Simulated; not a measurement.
With the unnamed program at the PBE level (PAW), YN in the rock salt structure (Fm-3m) relaxes to a = 4.906 Å. Y has 6 nearest neighbours from 2.45 Å (octahedral); N has 6 nearest neighbours from 2.45 Å (octahedral). Against the elements it lies at -1.69 eV/atom, with no fitted shifts.

The Kohn–Sham gap is 0.21 eV (indirect). The valence maximum lies at Γ and the conduction minimum at X (3 equivalent valleys). The electron mass is 0.11, 0.11, 1.3 mₑ (principal values).

An equation-of-state fit gives a bulk modulus of 159 GPa.

Measured, for comparison: a (Å) 4.877 [temperature not stated; as given in G. Soto, M.G. Moreno-Armenta, A. Reyes-Serrato, Computational Materials Science (2007), arXiv:cond-mat/0703568] against 4.906; ΔH_f (eV/atom) -1.55 [room temperature; 298 K; as given in Rico Friedrich, Stefano Curtarolo, The Journal of Chemical Physics (2024), arXiv:2310.18187] against -1.69. The calculation is for a static lattice.

Symmetry was held in the PBE relaxation. No spin polarisation was allowed. The volume moved by 18 % from the start of the relaxation. The references are the lowest solids computed at this level, not always the standard phases (solids in place of the gases). Scalar-relativistic: spin–orbit coupling is off unless named, which matters more the heavier the elements.

Potentials: the later of the program's two PAW sets.
